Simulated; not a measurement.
# BH2− (singlet): one geometry, many settings at distance B1–H2 = 4.241 Å, part 2 of 2

Gaussian basis; the settings change from run to run. The steps go on from the part before.

## (6) BCCD(T) on UHF/x2c-TZVPPall

File in.yaml:

```yaml
crystal:
  periodic: [false, false, false]
  atoms:
    - {symbol: B, position_ang: [0.000000, -0.271450, 0.182809]}
    - {symbol: H, position_ang: [0.000000, 2.397991, -3.112668]}
    - {symbol: H, position_ang: [0.000000, 0.513532, 1.151885]}
basis:
  gaussian: {orbitals: x2c-TZVPPall}
total_charge: -1
magnetization: {spin_polarized: true, initial_magnetization: 0}
correlation: {method: bccd_t, electrons: valence}
scf: {lower_state_search: light}
output: {forces: true}
```

Started as:

```sh
> dft run in.yaml --threads 1 --pin off --events-out ev --progress --plain --max-ram 2393MiB
```

What it wrote:

```text
Functional definition: HF
  name "HF"
  cite "Fock, Z. Phys. 61, 126 (1930) doi:10.1007/BF01340294"
  parent pbe
  exchange = exact_x
  correlation = 0
336 factors; integrals over basis functions are off by at most 8.8e-4 eV
mean field evaluation 1: about -695.0818 eV, gradient 1.1e1 eV
mean field evaluation 2: about -695.0825 eV, gradient 1.1e1 eV
mean field evaluation 4: about -696.9150 eV, gradient 8.8e-1 eV
mean field evaluation 8: about -696.9270 eV, gradient 4.0e-3 eV
mean field evaluation 16: about -696.9986 eV, gradient 5.6e-1 eV
mean field evaluation 32: about -697.0481 eV, gradient 1.8e-3 eV
mean field evaluation 64: about -696.9271 eV, gradient 2.9e-6 eV
mean field evaluation 96: about -697.0446 eV, gradient 3.4e-1 eV
mean field evaluation 128: about -697.1134 eV, gradient 1.8e-6 eV
mean field evaluation 160: about -697.1179 eV, gradient 4.6e-1 eV
mean field evaluation 192: about -697.1853 eV, gradient 2.5e-1 eV
mean field evaluation 224: about -695.2673 eV, gradient 6.7e0 eV
mean field evaluation 256: about -697.1886 eV, gradient 1.7e-1 eV
mean field evaluation 288: about -697.1290 eV, gradient 1.7e-5 eV
mean field evaluation 320: about -697.0647 eV, gradient 1.5e-1 eV
mean field evaluation 352: about -697.1035 eV, gradient 1.7e-1 eV
mean field evaluation 384: about -697.0740 eV, gradient 3.6e-1 eV
mean field evaluation 416: about -697.1713 eV, gradient 9.9e-2 eV
mean field evaluation 448: about -697.1182 eV, gradient 9.5e-3 eV
mean field evaluation 480: about -697.1914 eV, gradient 2.6e-4 eV
mean field evaluation 512: about -697.0207 eV, gradient 6.0e-1 eV
mean field evaluation 544: about -697.1037 eV, gradient 3.9e-1 eV
mean field evaluation 576: about -697.1048 eV, gradient 1.3e0 eV
mean field evaluation 608: about -697.1331 eV, gradient 4.0e-2 eV
mean field evaluation 640: about -697.1153 eV, gradient 3.0e-1 eV
mean field evaluation 672: about -695.6675 eV, gradient 1.0e-2 eV
mean field evaluation 704: about -694.6887 eV, gradient 8.5e-2 eV
mean field evaluation 736: about -697.1395 eV, gradient 2.2e-1 eV
mean field evaluation 768: about -695.9223 eV, gradient 2.4e0 eV
mean field evaluation 800: about -697.1581 eV, gradient 4.2e-1 eV
mean field evaluation 832: about -695.6594 eV, gradient 4.2e-1 eV
mean field evaluation 864: about -695.0755 eV, gradient 2.4e0 eV
mean field evaluation 896: about -695.2440 eV, gradient 1.5e0 eV
mean field evaluation 928: about -695.2783 eV, gradient 4.5e-1 eV
mean field evaluation 960: about -695.7022 eV, gradient 9.2e-2 eV
mean field evaluation 992: about -695.7237 eV, gradient 1.0e-1 eV
mean field evaluation 1024: about -694.8110 eV, gradient 4.4e0 eV
mean field evaluation 1056: about -697.0848 eV, gradient 2.3e-4 eV
mean field -697.19139294 eV, -25.6213111173 hartree, gradient 5.0e-6 eV, S^2 1.301613; 30 other end points of the search recorded, 0 dependent functions left out
determinant -697.19139294 eV, -25.6213111173 hartree, with singles and doubles -700.25668135 eV, -25.7339583887 hartree
determinant -697.12897589 eV, -25.6190173330 hartree, with singles and doubles -700.06389848 eV, -25.7268737489 hartree
determinant -697.12249002 eV, -25.6187789818 hartree, with singles and doubles -700.47947972 eV, -25.7421460775 hartree
determinant -697.11770049 eV, -25.6186029697 hartree, with singles and doubles -700.05621938 eV, -25.7265915470 hartree
determinant -697.08481601 eV, -25.6173944874 hartree, with singles and doubles -700.45987390 eV, -25.7414255772 hartree
determinant -697.05238121 eV, -25.6162025304 hartree, with singles and doubles -700.05084166 eV, -25.7263939193 hartree
determinant -697.04805419 eV, -25.6160435155 hartree, with singles and doubles -700.44257676 eV, -25.7407899190 hartree
determinant -696.92705021 eV, -25.6115967010 hartree, with singles and doubles -700.53156795 eV, -25.7440602848 hartree
determinant -695.72580277 eV, -25.5674516718 hartree, with singles and doubles -698.79676913 eV, -25.6803076040 hartree
determinant -695.66645602 eV, -25.5652707192 hartree, with singles and doubles -698.63499237 eV, -25.6743624177 hartree
determinant -694.67950666 eV, -25.5290009990 hartree, with singles and doubles -698.09883242 eV, -25.6546589031 hartree
determinant -697.19139294 eV, -25.6213111173 hartree, with singles and doubles -700.26562341 eV, -25.7342870033 hartree
determinant -697.12897589 eV, -25.6190173330 hartree, with singles and doubles -700.00836838 eV, -25.7248330553 hartree
determinant -697.12249002 eV, -25.6187789818 hartree, with singles and doubles -700.39714517 eV, -25.7391203389 hartree
determinant -697.11770049 eV, -25.6186029697 hartree, with singles and doubles -700.00022861 eV, -25.7245339244 hartree
determinant -697.08481601 eV, -25.6173944874 hartree, with singles and doubles -700.37336620 eV, -25.7382464777 hartree
determinant -697.19139294 eV, -25.6213111173 hartree, with singles and doubles -700.41768518 eV, -25.7398751703 hartree
determinant -697.12897589 eV, -25.6190173330 hartree, with singles and doubles -700.03992459 eV, -25.7259927244 hartree
determinant -697.12249002 eV, -25.6187789818 hartree, with singles and doubles -700.53333451 eV, -25.7441252045 hartree
determinant -697.11770049 eV, -25.6186029697 hartree, with singles and doubles -700.03908752 eV, -25.7259619630 hartree
determinant -697.08481601 eV, -25.6173944874 hartree, with singles and doubles -700.50785178 eV, -25.7431887316 hartree
determinant -697.05238121 eV, -25.6162025304 hartree, with singles and doubles -700.05156951 eV, -25.7264206674 hartree
determinant -697.04805419 eV, -25.6160435155 hartree, with singles and doubles -700.52986357 eV, -25.7439976499 hartree
determinant -696.92705021 eV, -25.6115967010 hartree, with singles and doubles -700.54175699 eV, -25.7444347253 hartree
1 core orbitals not correlated: weight in the atoms' cores, before any rotation towards them, 1.000 or more for the frozen orbitals, at most 0.000 for the correlated occupied ones
reference -696.92705021 eV, -25.6115967010 hartree; 3, 3 occupied and 55, 55 virtual orbitals, 336 factors
second order -2.66795826 eV of doubles, -0.00000000 eV of singles
cycle   1  -3.60423344 eV  change    1.0e-2 eV  update   3.4e-2
cycle   2  -3.59853280 eV  change    5.7e-3 eV  update   6.7e-3
cycle   3  -3.59105187 eV  change    7.5e-3 eV  update   4.5e-3
cycle   4  -3.59010506 eV  change    9.5e-4 eV  update   4.3e-3
cycle   5  -3.58851946 eV  change    1.6e-3 eV  update   2.6e-3
cycle   6  -3.58947506 eV  change   -9.6e-4 eV  update   2.0e-3
cycle   7  -3.59043236 eV  change   -9.6e-4 eV  update   1.2e-3
cycle   8  -3.59097066 eV  change   -5.4e-4 eV  update   5.8e-4
cycle   9  -3.59128237 eV  change   -3.1e-4 eV  update   2.5e-4
cycle  10  -3.59139600 eV  change   -1.1e-4 eV  update   1.0e-4
cycle  11  -3.59139333 eV  change    2.7e-6 eV  update   5.1e-5
cycle  12  -3.59138907 eV  change    4.3e-6 eV  update   2.2e-5
cycle  13  -3.59137697 eV  change    1.2e-5 eV  update   1.1e-5
cycle  14  -3.59138321 eV  change   -6.2e-6 eV  update   8.0e-6
cycle  15  -3.59137796 eV  change    5.2e-6 eV  update   3.9e-6
cycle  16  -3.59137909 eV  change   -1.1e-6 eV  update   2.3e-6
cycle  17  -3.59137894 eV  change    1.5e-7 eV  update   1.0e-6
cycle  18  -3.59137860 eV  change    3.4e-7 eV  update   5.6e-7
perturbative correction -0.12365718 eV, -0.0045443176 hartree
the calculation of the forces begins
Total energy: -700.64208599 eV, -25.7481217478 hartree
Relativity: scalar
Atom 0 at     0.000000    -0.271450     0.182809 Å, force     0.000000    -0.026125    -0.110703 eV/Å
Atom 1 at     0.000000     2.397991    -3.112668 Å, force    -0.000000    -0.141442     0.287404 eV/Å
Atom 2 at     0.000000     0.513532     1.151885 Å, force    -0.000000     0.167567    -0.176701 eV/Å
Dipole moment:    -0.000000    -1.113616     2.049770 e Å
```

Wall time 23 s (1 thread of Arm Neoverse V1, shared host); peak memory 0.29 GiB.

From the report: ⟨S²⟩ of the determinant 0.000 (pure singlet: 0.00); correlation -3.7150 eV; largest double amplitude 0.10.

## (7) The runs in one table

 † marks a result that the program doubts.

```csv
level,correlated,functions,energy (eV),time
CCSD on RHF/x2c-TZVPPall,all,59,-700.9938,0.72 s
CCSDT(Q)/B on RHF/def2-mTZVP (relativity set),valence,25,-699.6591,3.7 s
BCCD on UHF/aug-cc-pVDZ,outside noble gas,41,-700.5511,3.2 s
"NEVPT4(SD)(6,7)/6-31++G** (excited root 2 of an average) †",valence,31,-698.9874,20 s
BCCD(T) on UHF/x2c-TZVPPall,valence,59,-700.6421,23 s
```

## (8) Summary of results

What follows sums up all 2 parts.

| quantity | value |
| --- | --- |
| runs | 5 |
| quickest | CCSD on RHF/x2c-TZVPPall, 0.72 s |
| slowest | BCCD(T) on UHF/x2c-TZVPPall, 23 s |

What this shows: Total energies in different bases, with other cores or another treatment of relativity can't be set against each other. BCCD(T) on UHF/x2c-TZVPPall took 32 times as long as CCSD on RHF/x2c-TZVPPall; the jobs differ in more than the method.
